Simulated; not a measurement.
**CHAlN (doublet): one geometry, many settings at a displaced geometry (v1)**

What do other methods and options give for CHAlN (doublet) at this geometry, and how long do they take?

Computed with an electronic-structure code, Gaussian basis. Level: the settings change from run to run.

17 further runs of the same task are left out: 4 that didn't finish, 13 set aside as unsound or not needed.

**1. What is computed**

The geometry is a PBE0/def2-TZVP stationary point (not a proven minimum) with its atoms shifted at random (size 0.040 Å).

4 atoms, charge 0, spin multiplicity 2.

Atoms are counted from 1 here; the program's logs count them from 0.

Bond lengths: Al1–C2 2.169 Å, Al1–N3 2.040 Å, C2–N3 1.150 Å, C2–H4 1.105 Å. Angles: C2–Al1–N3 31.5°, Al1–C2–N3 68.1°, Al1–C2–H4 157.0°, N3–C2–H4 134.8°, Al1–N3–C2 80.4°.

**2. HF/cc-pVDZ**

File in.yaml:

```yaml
crystal:
  periodic: [false, false, false]
  atoms:
    - {symbol: Al, position_ang: [-0.011000, 0.098025, 1.023824]}
    - {symbol: C, position_ang: [-0.011833, 0.462029, -1.114143]}
    - {symbol: N, position_ang: [0.036131, -0.660963, -0.869674]}
    - {symbol: H, position_ang: [-0.066646, 1.055366, -2.045202]}
basis:
  gaussian: {orbitals: cc-pVDZ, point_charges: [{charge: 0.50, position_ang: [3.019, -0.114, -0.091]}]}
magnetization: {spin_polarized: false, initial_magnetization: 1}
hamiltonian: {xc: hf}
output: {orbitals: {seedname: orbitals}}
```

Run with:

```sh
$ dft run in.yaml --threads 1 --pin off --events-out ev --progress --plain --max-ram 2393MiB
```

Log:

```text
Functional definition: HF
  name "HF"
  cite "Fock, Z. Phys. 61, 126 (1930) doi:10.1007/BF01340294"
  parent pbe
  exchange = exact_x
  correlation = 0
494 factors; integrals over basis functions are off by at most 1.2e-3 eV
mean field evaluation 1: about -9106.7522 eV, gradient 2.7e1 eV
mean field evaluation 2: about -9106.8975 eV, gradient 2.7e1 eV
mean field evaluation 4: about -9109.0224 eV, gradient 3.0e0 eV
mean field evaluation 8: about -9109.0704 eV, gradient 2.5e-1 eV
mean field evaluation 16: about -9104.4188 eV, gradient 1.8e1 eV
mean field evaluation 32: about -9102.5656 eV, gradient 3.9e0 eV
mean field -9109.07147391 eV, -334.7522023157 hartree, gradient 3.9e-5 eV, S^2 0.750000; 0 other end points of the search recorded, 0 dependent functions left out
reference -9109.07147391 eV, -334.7522023157 hartree; 14, 13 occupied and 37, 38 virtual orbitals, 494 factors
Total energy: -9109.07147391 eV, -334.7522023157 hartree
```

It took 0.36 s on 1 thread of Arm Neoverse V2, shared host.

**3. CISD/def2-SVP**

Edit in.yaml of step 2 so:

```diff
@@ -8,5 +8,5 @@
 basis:
-  gaussian: {orbitals: cc-pVDZ, point_charges: [{charge: 0.50, position_ang: [3.019, -0.114, -0.091]}]}
+  gaussian: {orbitals: def2-SVP}
 magnetization: {spin_polarized: false, initial_magnetization: 1}
-hamiltonian: {xc: hf}
-output: {orbitals: {seedname: orbitals}}
+correlation: {active_space: {ras: {orbitals: [6, 1, 37], electrons: 13, max_holes: 2, max_particles: 2}, fixed_orbitals: true}}
+output: {forces: true}
```

The command is unchanged.

Log, shortened:

```text
Functional definition: HF
  name "HF"
  cite "Fock, Z. Phys. 61, 126 (1930) doi:10.1007/BF01340294"
  parent pbe
[...]
499 factors; integrals over basis functions are off by at most 1.3e-3 eV
[...]
mean field -9104.70937337 eV, -334.5918980776 hartree, gradient 7.3e-6 eV, S^2 0.750000; 3 other end points of the search recorded, 0 dependent functions left out
reference -9104.70937337 eV, -334.5918980776 hartree; 14, 13 occupied and 37, 38 virtual orbitals, 499 factors
state -9113.13751822 eV, -334.9016266882 hartree
[...]
Total energy: -9113.13751822 eV, -334.9016266882 hartree
Atom 0 at    -0.011000     0.098025     1.023824 Å, force     0.021593    -0.052251    -0.211752 eV/Å
Atom 1 at    -0.011833     0.462029    -1.114143 Å, force    -0.422823     7.693103    -1.949726 eV/Å
Atom 2 at     0.036131    -0.660963    -0.869674 Å, force     0.356081    -7.781140     2.041646 eV/Å
Atom 3 at    -0.066646     1.055366    -2.045202 Å, force     0.045149     0.140288     0.119833 eV/Å
Dipole moment:    -0.015363     0.239908    -0.173456 e Å
```

Wall time 7 s (1 thread of Arm Neoverse V2, shared host).

From the report: 128,582 determinants.

**4. MP2 on UHF/cc-pVDZ**

File in.yaml:

```yaml
crystal:
  periodic: [false, false, false]
  atoms:
    - {symbol: Al, position_ang: [-0.011000, 0.098025, 1.023824]}
    - {symbol: C, position_ang: [-0.011833, 0.462029, -1.114143]}
    - {symbol: N, position_ang: [0.036131, -0.660963, -0.869674]}
    - {symbol: H, position_ang: [-0.066646, 1.055366, -2.045202]}
basis:
  gaussian: {orbitals: cc-pVDZ}
magnetization: {spin_polarized: true, initial_magnetization: 1}
correlation: {method: mp2, electrons: outside_noble_gas}
scf: {lower_state_search: off}
```

Launched as before.

Log, shortened:

```text
Functional definition: HF
  name "HF"
  cite "Fock, Z. Phys. 61, 126 (1930) doi:10.1007/BF01340294"
  parent pbe
[...]
494 factors; integrals over basis functions are off by at most 1.2e-3 eV
[...]
mean field -9109.21711814 eV, -334.7575546426 hartree, gradient 3.1e-6 eV, S^2 0.770912; 0 other end points of the search recorded, 0 dependent functions left out
7 core orbitals not correlated: weight in the atoms' cores, before any rotation towards them, 1.000 or more for the frozen orbitals, at most 0.000 for the correlated occupied ones
reference -9109.21711814 eV, -334.7575546426 hartree; 7, 6 occupied and 37, 38 virtual orbitals, 494 factors
second order -8.59108010 eV of doubles, -0.00000000 eV of singles
Total energy: -9117.80819825 eV, -335.0732710132 hartree
Checks for a lower state left out: stability, starts, cluster_reference, orbital_swaps, neighbouring_geometries, increment
```

Run time: 0.3 s. Hardware: 1 thread of Arm Neoverse V2, shared host.

From the report: ⟨S²⟩ of the determinant 0.771 (pure doublet: 0.75).

**5. MP2 on UHF/STO-3G**

Edit in.yaml of step 4 so:

```diff
@@ -8,5 +8,5 @@
 basis:
-  gaussian: {orbitals: cc-pVDZ}
+  gaussian: {orbitals: STO-3G}
 magnetization: {spin_polarized: true, initial_magnetization: 1}
 correlation: {method: mp2, electrons: outside_noble_gas}
-scf: {lower_state_search: off}
+output: {forces: true}
```

Launched as before.

Log, shortened:

```text
Functional definition: HF
  name "HF"
  cite "Fock, Z. Phys. 61, 126 (1930) doi:10.1007/BF01340294"
  parent pbe
[...]
243 factors; integrals over basis functions are off by at most 8.2e-5 eV
[...]
mean field -8996.54874677 eV, -330.6170683640 hartree, gradient 2.7e-6 eV, S^2 0.764258; 1 other end points of the search recorded, 0 dependent functions left out
7 core orbitals not correlated: weight in the atoms' cores, before any rotation towards them, 1.000 or more for the frozen orbitals, at most 0.000 for the correlated occupied ones
reference -8996.54874677 eV, -330.6170683640 hartree; 7, 6 occupied and 6, 7 virtual orbitals, 243 factors
second order -3.68970137 eV of doubles, -0.00000000 eV of singles
[...]
Total energy: -9000.23844814 eV, -330.7526623884 hartree
Atom 0 at    -0.011000     0.098025     1.023824 Å, force     0.046966    -0.251287    -1.356929 eV/Å
Atom 1 at    -0.011833     0.462029    -1.114143 Å, force    -0.752431    15.271185    -2.188968 eV/Å
Atom 2 at     0.036131    -0.660963    -0.869674 Å, force     0.661005   -15.140505     4.048622 eV/Å
Atom 3 at    -0.066646     1.055366    -2.045202 Å, force     0.044460     0.120607    -0.502725 eV/Å
Dipole moment:    -0.015539     0.220906     0.446543 e Å
```

It took 0.21 s on 1 thread of Arm Neoverse V2, shared host.

From the report: ⟨S²⟩ of the determinant 0.764 (pure doublet: 0.75).

**6. CCSD/cc-pVDZ**

Edit in.yaml of step 5 so:

```diff
@@ -8,5 +8,6 @@
 basis:
-  gaussian: {orbitals: STO-3G}
+  gaussian: {orbitals: cc-pVDZ}
 magnetization: {spin_polarized: true, initial_magnetization: 1}
-correlation: {method: mp2, electrons: outside_noble_gas}
+hamiltonian: {xc: {name: r2SCAN}, pseudopotentials: {relativity: none}}
+correlation: {method: ccsd, electrons: outside_noble_gas, diis_vectors: 4}
 output: {forces: true}
```

Launched as before.

Log, shortened:

```text
Functional definition: r2SCAN
  name "r2SCAN"
  cite "Furness, Kaplan, Ning, Perdew & Sun, J. Phys. Chem. Lett. 11, 8208 (2020) doi:10.1021/acs.jpclett.0c02405"
  cite "Furness, Kaplan, Ning, Perdew & Sun, J. Phys. Chem. Lett. 11, 9248 (2020) doi:10.1021/acs.jpclett.0c03077"
  parent r2scan
[...]
494 factors; integrals over basis functions are off by at most 1.2e-3 eV
[...]
mean field -9135.61859237 eV, -335.7277909250 hartree, gradient 7.6e-6 eV, S^2 0.757085; 2 other end points of the search recorded, 0 dependent functions left out
7 core orbitals not correlated: weight in the atoms' cores, before any rotation towards them, 1.000 or more for the frozen orbitals, at most 0.000 for the correlated occupied ones
reference -9108.81762480 eV, -334.7428735329 hartree; 7, 6 occupied and 37, 38 virtual orbitals, 494 factors
second order -9.07905117 eV of doubles, -0.23950640 eV of singles
cycle   1  -9.16513893 eV  change    1.5e-1 eV  update   9.3e-2
[...]
cycle  18  -9.60081134 eV  change   -1.9e-7 eV  update   4.1e-7
[...]
Total energy: -9118.41843613 eV, -335.0956968419 hartree
Atom 0 at    -0.011000     0.098025     1.023824 Å, force     0.009401     0.110928     0.413245 eV/Å
Atom 1 at    -0.011833     0.462029    -1.114143 Å, force    -0.461118     8.837563    -2.149616 eV/Å
Atom 2 at     0.036131    -0.660963    -0.869674 Å, force     0.419927    -9.211401     1.829113 eV/Å
Atom 3 at    -0.066646     1.055366    -2.045202 Å, force     0.031790     0.262910    -0.092742 eV/Å
Dipole moment:    -0.014392     0.224440    -0.199624 e Å
```

Run time: 11 s. Hardware: 1 thread of Arm Neoverse V2, shared host.

From the report: ⟨S²⟩ of the determinant 0.757 (pure doublet: 0.75); correlation -9.6008 eV; T1 0.014; largest double amplitude 0.11. The orbitals are Kohn-Sham ones, so correlation energy and T1 don't compare with those on Hartree-Fock orbitals.

**7. BCCD/def2-SVP**

File in.yaml:

```yaml
crystal:
  periodic: [false, false, false]
  atoms:
    - {symbol: Al, position_ang: [-0.011000, 0.098025, 1.023824]}
    - {symbol: C, position_ang: [-0.011833, 0.462029, -1.114143]}
    - {symbol: N, position_ang: [0.036131, -0.660963, -0.869674]}
    - {symbol: H, position_ang: [-0.066646, 1.055366, -2.045202]}
basis:
  gaussian: {orbitals: def2-SVP}
magnetization: {spin_polarized: true, initial_magnetization: 1}
hamiltonian: {xc: {name: PBE0}}
correlation: {method: bccd, electrons: outside_noble_gas}
```

Launched as before.

Log, shortened:

```text
Functional definition: PBE0
  name "PBE0"
  cite "Adamo & Barone, J. Chem. Phys. 110, 6158 (1999) doi:10.1063/1.478522"
  cite "Perdew, Burke & Ernzerhof, Phys. Rev. Lett. 77, 3865 (1996) doi:10.1103/PhysRevLett.77.3865"
  parent pbe
[...]
499 factors; integrals over basis functions are off by at most 1.3e-3 eV
[...]
mean field -9127.54768381 eV, -335.4311905060 hartree, gradient 7.8e-6 eV, S^2 0.754505; 3 other end points of the search recorded, 0 dependent functions left out
7 core orbitals not correlated: weight in the atoms' cores, before any rotation towards them, 1.000 or more for the frozen orbitals, at most 0.000 for the correlated occupied ones
reference -9104.50826610 eV, -334.5845075219 hartree; 7, 6 occupied and 37, 38 virtual orbitals, 499 factors
second order -9.04027244 eV of doubles, -0.20443684 eV of singles
cycle   1  -9.10938604 eV  change    1.3e-1 eV  update   9.2e-2
[...]
cycle  12  -9.51569907 eV  change    6.1e-6 eV  update   1.4e-5
Total energy: -9114.02396518 eV, -334.9342030129 hartree
```

It took 3.4 s on 1 thread of Arm Neoverse V2, shared host.

From the report: ⟨S²⟩ of the determinant 0.755 (pure doublet: 0.75); correlation -9.5157 eV; largest double amplitude 0.11.

**8. The runs in one table**

Where basis and cores are those of an earlier UCCSDT(Q)/cc-pVDZ run (-9118.9377 eV), and the state is the same kind, the miss against it is given.

| level | correlated | functions | energy (eV) | from UCCSDT(Q) (meV) | time |
| --- | --- | --- | --- | --- | --- |
| HF/cc-pVDZ (beside a point charge) |  | 51 | -9109.0715 |  | 0.36 s |
| CISD/def2-SVP | outside noble gas | 51 | -9113.1375 |  | 7 s |
| MP2 on UHF/cc-pVDZ | outside noble gas | 51 | -9117.8082 | 1129.5 | 0.3 s |
| MP2 on UHF/STO-3G | outside noble gas | 20 | -9000.2384 |  | 0.21 s |
| CCSD/cc-pVDZ (on r2SCAN orbitals) | outside noble gas | 51 | -9118.4184 |  | 11 s |
| BCCD/def2-SVP (on PBE0 orbitals) | outside noble gas | 51 | -9114.0240 |  | 3.4 s |

**9. Summary of results**

| quantity | value |
| --- | --- |
| runs | 6 |
| quickest | MP2 on UHF/STO-3G, 0.21 s |
| slowest | CCSD/cc-pVDZ (on r2SCAN orbitals), 11 s |

Total energies in different bases, with other cores or another treatment of relativity can't be set against each other. CCSD/cc-pVDZ (on r2SCAN orbitals) took 50 times as long as MP2 on UHF/STO-3G; the jobs differ in more than the method.
